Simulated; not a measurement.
According to LDA (plane waves, PAW), CaS in the rock salt structure (Fm-3m) relaxes to a = 5.564 Å. Ca has 6 nearest neighbours from 2.78 Å (octahedral); S has 6 nearest neighbours from 2.78 Å (octahedral). Against the elements it lies at -2.30 eV/atom, with no fitted shifts.

The Kohn–Sham gap is 1.97 eV (indirect). The valence maximum lies at Γ and the conduction minimum at X (3 equivalent valleys). Electrons at the band edge weigh 0.28, 0.28, 1.4 mₑ (principal values).

The bulk modulus is 67.6 GPa. The relaxed-ion elastic constants in GPa are C11 = 155, C12 = 23.8, C44 = 35.2. The elastic constants imply a Debye temperature near 478 K. Perturbation theory gives ε∞ = 5.40. Letting the ions move raises it to ε0 = 11.4. Born charges are Ca +2.35, S -2.35 e. The phonon dispersion is stable (no imaginary branch). Without the LO–TO term the highest mode at Γ lies at 243 cm^-1.

Measured, for comparison: gap (eV) 4.43 [temperature not stated; as given in David Waroquiers, Aurélien Lherbier, Anna Miglio et al., Physical Review B (2013), arXiv:1302.6756] against 1.97; a (Å) 5.689 [room temperature; as given in M J Lucero, T M Henderson, G E Scuseria, Journal of Physics Condensed Matter (2012), arXiv:1111.4515] against 5.564; B₀ (GPa) 64.0 [temperature not stated; as given in S. C. Rakesh Roshan, N. Yedukondalu, Rajmohan Muthaiah et al., ACS Applied Energy Materials (2021), arXiv:2110.13857] against 67.6. The calculation is for a static lattice.

The cell was relaxed with LDA under the symmetry of its start. The references are the lowest solids computed at this level, not always the standard phases.

Potentials: the later of the program's two PAW sets.
